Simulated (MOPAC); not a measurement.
# C3H3N (acrylonitrile): MNDO

Aim: the adiabatic ionisation energy of C3H3N (acrylonitrile) at MNDO, from 2 runs. 

Program for the calculation: MOPAC 23.2.5.

7 further runs of the same task are left out: 7 set aside as unsound or not needed.

**Measured values to compare with.**

NIST CCCBDB quotes, for the gas: dipole moment 3.87 D.

CRC Handbook of Chemistry and Physics quotes, for the gas at 298.15 K: heat of formation 43.2 kcal/mol.

The runs below are set against these values where they give the same quantity.

## 1. The molecule

The species is C3H3N (7 atoms), meant as a singlet with charge 0. SMILES: `C=CC#N`. All atoms were displaced at random from a relaxed shape. The run starts from this shape.

Bond lengths: C1–C2 1.340 Å, C2–C3 1.440 Å, C3–N4 1.139 Å, C1–H5 1.100 Å, C1–H6 1.069 Å, C2–H7 1.081 Å. Angles: C1–C2–C3 122.3°, C2–C3–N4 178.2°, C1–C2–H7 121.1°, C3–C2–H7 116.5°, C2–C1–H5 120.9°, C2–C1–H6 121.2°, H5–C1–H6 117.7°.

## 2. A structure relaxation at MNDO

Input file job.mop:

```
MNDO GNORM=0.05 CYCLES=300 BONDS DISP GRADIENTS AUX(PRECISION=6) T=10M THREADS=1
C3H3N, MNDO

C     -0.557675 1     0.835045 1    -0.337193 1
C      0.378631 1     0.106978 1     0.286440 1
C      0.405174 1    -1.330898 1     0.221346 1
N      0.461281 1    -2.467417 1     0.176727 1
H     -1.313167 1     0.355750 1    -0.977504 1
H     -0.553960 1     1.902610 1    -0.286216 1
H      1.136191 1     0.576410 1     0.898784 1
```

Started as:

```
$ mopac job.mop
```

job.out:

```text
MOPAC v23.2.5
MNDO CALCULATION RESULTS
[...]
 *  GNORM      - EXIT WHEN GRADIENT NORM DROPS BELOW 0.050
[...]
           Empirical Formula: C3 H3 N  =     7 atoms
      MOLECULAR POINT GROUP   :   Cs
[...]
 CYCLE:     1 TIME:   0.008 TIME LEFT: 10.00M  GRAD.:   132.633 HEAT:  45.80490
[...]
 CYCLE:    25 TIME:   0.000 TIME LEFT: 10.00M  GRAD.:     0.038 HEAT:  43.80115
[...]
     SCF FIELD WAS ACHIEVED
[...]
                              SUM =         43.80115 KCAL/MOL = FINAL HEAT OF FORMATION
          TOTAL ENERGY            =       -631.79714 EV
          ELECTRONIC ENERGY       =      -1685.33468 EV
          CORE-CORE REPULSION     =       1053.53754 EV
          COSMO AREA              =         97.79 SQUARE ANGSTROMS
          COSMO VOLUME            =         79.52 CUBIC ANGSTROMS
          GRADIENT NORM           =          0.03796          =       0.01435 PER ATOM
          IONIZATION POTENTIAL    =         10.612954 EV
          HOMO LUMO ENERGIES (EV) =        -10.613  0.023
          NO. OF FILLED LEVELS    =         10
          MOLECULAR WEIGHT        =         53.0634         POINT GROUP:  Cs
[...]
                             CARTESIAN COORDINATES
   1    C       -0.556217014     0.847457416    -0.351660061
   2    C        0.357187755     0.090539280     0.280064237
   3    C        0.416423971    -1.330319808     0.224395122
   4    N        0.480822047    -2.490941345     0.190858571
   5    H       -1.353330041     0.449140520    -0.977460488
   6    H       -0.557239990     1.934223862    -0.275942279
   7    H        1.136942726     0.551004159     0.897211580
           Empirical Formula: C3 H3 N  =     7 atoms
      MOLECULAR POINT GROUP   :   Cs
[...]
              NET ATOMIC CHARGES AND DIPOLE CONTRIBUTIONS
  ATOM NO.   TYPE          CHARGE      No. of ELECS.   s-Pop       p-Pop
    1          C          -0.002208        4.0022     1.23318     2.76903
    2          C          -0.032510        4.0325     1.17764     2.85487
    3          C          -0.060472        4.0605     1.25219     2.80828
    4          N          -0.083967        5.0840     1.82135     3.26262
    5          H           0.053388        0.9466     0.94661
    6          H           0.050841        0.9492     0.94916
    7          H           0.074928        0.9251     0.92507
 DIPOLE           X         Y         Z       TOTAL
 POINT-CHG.    -0.439     2.154    -0.177     2.205
 HYBRID        -0.012     0.780     0.046     0.781
 SUM           -0.451     2.934    -0.131     2.971
[...]
 * JOB ENDED NORMALLY *
[...]
```

Run time: 0.06 s. Hardware: 1 thread of Arm Neoverse N1, shared host.

Step by step:

```
step  energy from the first frame kept (eV)  largest force (eV/Å)
   0                                 0.0000                4.1275
   1                                -0.0488                1.6706
   2                                -0.0657                0.6248
   3                                -0.0752                0.7680
   4                                -0.0763                0.8200
   5                                -0.0802                0.8132
   6                                -0.0825                0.2172
   7                                -0.0828                0.4105
   8                                -0.0841                0.1330
   9                                -0.0843                0.2587
  10                                -0.0852                0.0934
  11                                -0.0857                0.0571
  12                                -0.0862                0.0717
  13                                -0.0864                0.0462
  14                                -0.0866                0.0294
  15                                -0.0867                0.0257
  16                                -0.0867                0.0275
  17                                -0.0868                0.0242
  18                                -0.0869                0.0133
  19                                -0.0869                0.0105
  20                                -0.0869                0.0060
  21                                -0.0869                0.0024
  22                                -0.0869                0.0026
  23                                -0.0869                0.0014
  24                                -0.0869                0.0009
```

After the run. Bond lengths: C1–C2 1.344 Å, C2–C3 1.423 Å, C3–N4 1.163 Å, C1–H5 1.089 Å, C1–H6 1.089 Å, C2–H7 1.096 Å. Angles: C1–C2–C3 124.9°, C2–C3–N4 179.0°, C1–C2–H7 120.8°, C3–C2–H7 114.3°, C2–C1–H5 124.2°, C2–C1–H6 122.0°, H5–C1–H6 113.8°.

## 3. The doublet cation: a geometry optimisation at MNDO

Input file mol.mop:

```
mndo charge=1 doublet cycles=300 disp gnorm=0.05 aux(precision=6) t=10m threads=1
C3H3N charge 1

C     -0.556217 +1     0.847457 +1    -0.351660 +1
C      0.357188 +1     0.090539 +1     0.280064 +1
C      0.416424 +1    -1.330320 +1     0.224395 +1
N      0.480822 +1    -2.490941 +1     0.190859 +1
H     -1.353330 +1     0.449141 +1    -0.977460 +1
H     -0.557240 +1     1.934224 +1    -0.275942 +1
H      1.136943 +1     0.551004 +1     0.897212 +1
```

Started as:

```
$ mopac mol.mop
```

mol.out:

```text
MOPAC v23.2.5
MNDO CALCULATION RESULTS
[...]
 *  GNORM      - EXIT WHEN GRADIENT NORM DROPS BELOW 0.050
[...]
           Empirical Formula: C3 H3 N  =     7 atoms
      MOLECULAR POINT GROUP   :   Cs
[...]
 CYCLE:     1 TIME:   0.000 TIME LEFT: 10.00M  GRAD.:   195.731 HEAT:  280.5527
[...]
 CYCLE:    22 TIME:   0.000 TIME LEFT: 10.00M  GRAD.:     0.034 HEAT:  274.6411
[...]
     SCF FIELD WAS ACHIEVED
[...]
                              SUM =        274.64112 KCAL/MOL = FINAL HEAT OF FORMATION
          TOTAL ENERGY            =       -621.78697 EV
          ELECTRONIC ENERGY       =      -1663.88653 EV
          CORE-CORE REPULSION     =       1042.09956 EV
          COSMO AREA              =         98.47 SQUARE ANGSTROMS
          COSMO VOLUME            =         80.26 CUBIC ANGSTROMS
          GRADIENT NORM           =          0.03377          =       0.01276 PER ATOM
          IONIZATION POTENTIAL    =         17.660307 EV
          ALPHA SOMO LUMO (EV)    =        -17.660 -8.070
          BETA  SOMO LUMO (EV)    =        -18.704 -9.397
          NO. OF ALPHA ELECTRONS  =         10
          NO. OF BETA  ELECTRONS  =          9
          MOLECULAR WEIGHT        =         53.0634         POINT GROUP:  Cs
[...]
                             CARTESIAN COORDINATES
   1    C       -0.586750018     0.872568529    -0.373008062
   2    C        0.388493451     0.068064401     0.302713233
   3    C        0.422746457    -1.330386712     0.229103631
   4    N        0.477428382    -2.501765665     0.186777626
   5    H       -1.378346721     0.445502201    -0.992709035
   6    H       -0.566514670     1.961632833    -0.285811836
   7    H        1.159393184     0.558714163     0.916799329
           Empirical Formula: C3 H3 N  =     7 atoms
      MOLECULAR POINT GROUP   :   Cs
[...]
              NET ATOMIC CHARGES AND DIPOLE CONTRIBUTIONS
  ATOM NO.   TYPE          CHARGE      No. of ELECS.   s-Pop       p-Pop
    1          C           0.272015        3.7280     1.29540     2.43259
    2          C           0.291350        3.7086     1.22604     2.48261
    3          C          -0.180579        4.1806     1.23894     2.94164
    4          N           0.213625        4.7864     1.83033     2.95604
    5          H           0.127543        0.8725     0.87246
    6          H           0.128501        0.8715     0.87150
    7          H           0.147545        0.8525     0.85246
 DIPOLE           X         Y         Z       TOTAL
 POINT-CHG.    -1.250     5.027    -0.582     5.213
 HYBRID         0.006     0.785     0.060     0.787
 SUM           -1.244     5.812    -0.522     5.966
[...]
                    (S**2)  =    0.771452
[...]
 * JOB ENDED NORMALLY *
[...]
```

It took 0.08 s on 1 thread of Arm Neoverse N1, shared host.

Steps, from the record of the run:

```
step  energy from the first frame kept (eV)  largest force (eV/Å)
   0                                 0.0000                6.0714
   1                                -0.0198                6.3381
   2                                -0.1624                3.3673
   3                                -0.1766                3.0571
   4                                -0.2493                0.6907
   5                                -0.2542                0.3121
   6                                -0.2554                0.1950
   7                                -0.2558                0.1450
   8                                -0.2560                0.1397
   9                                -0.2562                0.0561
  10                                -0.2562                0.0816
  11                                -0.2563                0.0091
  12                                -0.2563                0.0073
  13                                -0.2563                0.0092
  14                                -0.2563                0.0048
  15                                -0.2563                0.0033
  16                                -0.2563                0.0034
  17                                -0.2563                0.0028
  18                                -0.2563                0.0052
  19                                -0.2563                0.0028
  20                                -0.2564                0.0017
  21                                -0.2564                0.0010
```

After the run. Bond lengths: C1–C2 1.434 Å, C2–C3 1.401 Å, C3–N4 1.173 Å, C1–H5 1.092 Å, C1–H6 1.093 Å, C2–H7 1.101 Å. Angles: C1–C2–C3 123.5°, C2–C3–N4 178.4°, C1–C2–H7 119.3°, C3–C2–H7 117.2°, C2–C1–H5 122.8°, C2–C1–H6 120.6°, H5–C1–H6 116.6°.

## 4. Results

At MNDO:

| quantity | value |
| --- | --- |
| run 1, MNDO: total energy at the end | -23.21812 Eh |
| run 1, MNDO: dipole moment | 2.97 D |
| run 1, MNDO: HOMO energy | -10.61 eV |
| run 1, MNDO: LUMO energy | 0.02 eV |
| run 1, MNDO: HOMO–LUMO gap | 10.64 eV |
| run 1, MNDO: heat of formation | 43.8 kcal/mol |
| doublet cation: total energy at the end | -22.85025 Eh |
| doublet cation: HOMO energy (over α and β) | -17.66 eV |
| doublet cation: LUMO energy (over α and β) | -9.40 eV |
| doublet cation: heat of formation | 274.6 kcal/mol |
| doublet cation: ⟨S²⟩ | 0.771 |
| adiabatic ionisation energy (to the doublet cation, no zero-point term) | 10.010 eV |

In words: The adiabatic ionisation energy (to the doublet cation, no zero-point term) is 10.01 eV (231 kcal/mol). The optimisation (run 1, MNDO) took 24 steps and changed the energy by -0.087 eV. The measured dipole moment is 3.87 D (NIST CCCBDB); the computed value is 0.90 D (23 %) too low. The measured heat of formation at 298 K is 43.2 kcal/mol (CRC Handbook of Chemistry and Physics); the method is off by +0.6 kcal/mol. The optimisation (doublet cation) took 21 steps and changed the energy by -0.256 eV.
